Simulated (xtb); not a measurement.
xtb input (GFN2-xTB):

```bash
xtb mol.xyz --gfn 2 --sp --chrg 0 --uhf 0
```
mol.xyz:
```
12

O      0.01896663    -0.71043085     0.00501195
C     -0.00767407     0.70487061    -0.00510197
C      1.32701526    -1.23358840    -0.00630597
C     -1.44885685     1.16522519     0.00822254
H      0.53191605     1.09348631     0.87107085
H      0.51138476     1.08044940    -0.89918082
H      1.24509694    -2.31950930     0.00264131
H      1.87638747    -0.92393236    -0.90539463
H      1.89703806    -0.91081970     0.87514254
H     -1.97905540     0.78806055    -0.86721785
H     -1.95854557     0.80108383     0.90118280
H     -1.49886130     2.25558362     0.00077261
```

Output:

```
-----------------------------------------------------------
     |                   =====================                   |
     |                           x T B                           |
     |                   =====================                   |
     |                         S. Grimme                         |
     |          Mulliken Center for Theoretical Chemistry        |
     |                    University of Bonn                     |
      -----------------------------------------------------------

   xtb is free software: you can redistribute it and/or modify it under
   the terms of the GNU Lesser General Public License as published by
   the Free Software Foundation, either version 3 of the License, or
   (at your option) any later version.

   xtb is distributed in the hope that it will be useful,
   but WITHOUT ANY WARRANTY; without even the implied warranty of
   MERCHANTABILITY or FITNESS FOR A PARTICULAR PURPOSE.  See the
   GNU Lesser General Public License for more details.

   Cite this work as:
   * C. Bannwarth, E. Caldeweyher, S. Ehlert, A. Hansen, P. Pracht,
     J. Seibert, S. Spicher, S. Grimme, WIREs Comput. Mol. Sci., 2020, 11,
     e01493. DOI: 10.1002/wcms.1493

   for GFN2-xTB:
   * C. Bannwarth, S. Ehlert and S. Grimme., J. Chem. Theory Comput., 2019,
     15, 1652-1671. DOI: 10.1021/acs.jctc.8b01176
   for GFN1-xTB:
   * S. Grimme, C. Bannwarth, P. Shushkov, J. Chem. Theory Comput., 2017,
     13, 1989-2009. DOI: 10.1021/acs.jctc.7b00118
   for GFN0-xTB:
   * P. Pracht, E. Caldeweyher, S. Ehlert, S. Grimme, ChemRxiv, 2019, preprint.
     DOI: 10.26434/chemrxiv.8326202.v1
   for GFN-FF:
   * S. Spicher and S. Grimme, Angew. Chem. Int. Ed., 2020, 59, 15665-15673.
     DOI: 10.1002/anie.202004239

   for ALPB and GBSA implicit solvation:
   * S. Ehlert, M. Stahn, S. Spicher, S. Grimme, J. Chem. Theory Comput.,
     2021, 17, 4250-4261. DOI: 10.1021/acs.jctc.1c00471

   for ddCOSMO and CPCM-X implicit solvation:
   * M. Stahn, S. Ehlert, S. Grimme, J. Phys. Chem. A,
     2023, XX, XXXX-XXXX. DOI: 10.1021/acs.jpca.3c04382

   for DFT-D4:
   * E. Caldeweyher, C. Bannwarth and S. Grimme, J. Chem. Phys., 2017,
     147, 034112. DOI: 10.1063/1.4993215
   * E. Caldeweyher, S. Ehlert, A. Hansen, H. Neugebauer, S. Spicher,
     C. Bannwarth and S. Grimme, J. Chem. Phys., 2019, 150, 154122.
     DOI: 10.1063/1.5090222
   * E. Caldeweyher, J.-M. Mewes, S. Ehlert and S. Grimme, Phys. Chem. Chem. Phys.
     2020, 22, 8499-8512. DOI: 10.1039/D0CP00502A

   for sTDA-xTB:
   * S. Grimme and C. Bannwarth, J. Chem. Phys., 2016, 145, 054103.
     DOI: 10.1063/1.4959605

   in the mass-spec context:
   * V. Asgeirsson, C. Bauer and S. Grimme, Chem. Sci., 2017, 8, 4879.
[...]
         ::.................................................::
         :: SCC energy               -14.713848105453 Eh    ::
         :: -> isotropic ES            0.019000818722 Eh    ::
         :: -> anisotropic ES          0.003439828314 Eh    ::
         :: -> anisotropic XC          0.003634358949 Eh    ::
         :: -> dispersion             -0.004674473238 Eh    ::
         :: repulsion energy           0.159576288343 Eh    ::
         :: add. restraining           0.000000000000 Eh    ::
         :: total charge               0.000000000000 e     ::
         :::::::::::::::::::::::::::::::::::::::::::::::::::::

           -------------------------------------------------
          |                Property Printout                |
           -------------------------------------------------

    * Orbital Energies and Occupations

         #    Occupation            Energy/Eh            Energy/eV
      -------------------------------------------------------------
         1        2.0000           -0.6923063             -18.8386
         2        2.0000           -0.6392780             -17.3956
         3        2.0000           -0.6045184             -16.4498
         4        2.0000           -0.5861862             -15.9509
         5        2.0000           -0.5470397             -14.8857
         6        2.0000           -0.5451381             -14.8340
         7        2.0000           -0.5256880             -14.3047
         8        2.0000           -0.4965555             -13.5120
         9        2.0000           -0.4713885             -12.8271
        10        2.0000           -0.4615708             -12.5600
        11        2.0000           -0.4501913             -12.2503
        12        2.0000           -0.4485095             -12.2046
        13        2.0000           -0.3965613             -10.7910 (HOMO)
        14                          0.0329604               0.8969 (LUMO)
        15                          0.1069473               2.9102
        16                          0.1250882               3.4038
        17                          0.1464927               3.9863
        18                          0.1551970               4.2231
        19                          0.1701741               4.6307
        20                          0.1838064               5.0016
        21                          0.1940766               5.2811
        22                          0.2182872               5.9399
        23                          0.2660325               7.2391
        24                          0.2672893               7.2733
      -------------------------------------------------------------
                  HL-Gap            0.4295217 Eh           11.6879 eV
             Fermi-level           -0.1818004 Eh           -4.9470 eV

     #   Z          covCN         q      C6AA      α(0)
     1   8 O        1.700    -0.316    19.272     5.927
     2   6 C        3.702     0.091    19.214     6.268
     3   6 C        3.651     0.043    20.161     6.449
     4   6 C        3.750    -0.110    22.658     6.789
     5   1 H        0.923     0.017     2.778     2.606
     6   1 H        0.923     0.017     2.778     2.606
     7   1 H        0.925     0.056     2.244     2.342
     8   1 H        0.923     0.026     2.650     2.546
     9   1 H        0.923     0.026     2.650     2.546
    10   1 H        0.924     0.054     2.272     2.357
    11   1 H        0.924     0.054     2.272     2.357
    12   1 H        0.924     0.042     2.425     2.435

 Mol. C6AA /au·bohr⁶  :        936.935262
 Mol. C8AA /au·bohr⁸  :      18703.975202
 Mol. α(0) /au        :         45.228705

Wiberg/Mayer (AO) data.
largest (>0.10) Wiberg bond orders for each atom

 ---------------------------------------------------------------------------
     #   Z sym  total        # sym  WBO       # sym  WBO       # sym  WBO
 ---------------------------------------------------------------------------
     1   8 O    2.067 --     3 C    1.000     2 C    0.980
     2   6 C    3.956 --     4 C    1.018     1 O    0.980     5 H    0.969
                             6 H    0.969
     3   6 C    3.956 --     1 O    1.000     7 H    0.980     9 H    0.977
                             8 H    0.977
     4   6 C    3.994 --     2 C    1.018    10 H    0.986    11 H    0.986
                            12 H    0.985
     5   1 H    1.000 --     2 C    0.969
     6   1 H    1.000 --     2 C    0.969
     7   1 H    0.997 --     3 C    0.980
     8   1 H    0.999 --     3 C    0.977
     9   1 H    0.999 --     3 C    0.977
    10   1 H    0.997 --     4 C    0.986
    11   1 H    0.997 --     4 C    0.986
    12   1 H    0.998 --     4 C    0.985
 ---------------------------------------------------------------------------

Topologies differ in total number of bonds
Writing topology from bond orders to xtbtopo.mol

molecular dipole:
                 x           y           z       tot (Debye)
 q only:        0.224       0.280      -0.005
   full:        0.419       0.374      -0.008       1.427
molecular quadrupole (traceless):
                xx          xy          yy          xz          yz          zz
 q only:        1.161      -2.265       0.270      -0.013       0.014      -1.431
  q+dip:        0.324      -1.445      -0.480       0.009       0.021       0.156
   full:        0.805      -1.953      -0.147      -0.003       0.019      -0.659

           -------------------------------------------------
          | TOTAL ENERGY              -14.554271817110 Eh   |
          | GRADIENT NORM               0.012375535592 Eh/α |
          | HOMO-LUMO GAP              11.687880713964 eV   |
           -------------------------------------------------

------------------------------------------------------------------------
------------------------------------------------------------------------
 total:
 SCF:
Note: The following floating-point exceptions are signalling: IEEE_UNDERFLOW_FLAG IEEE_DENORMAL
normal termination of xtb
```
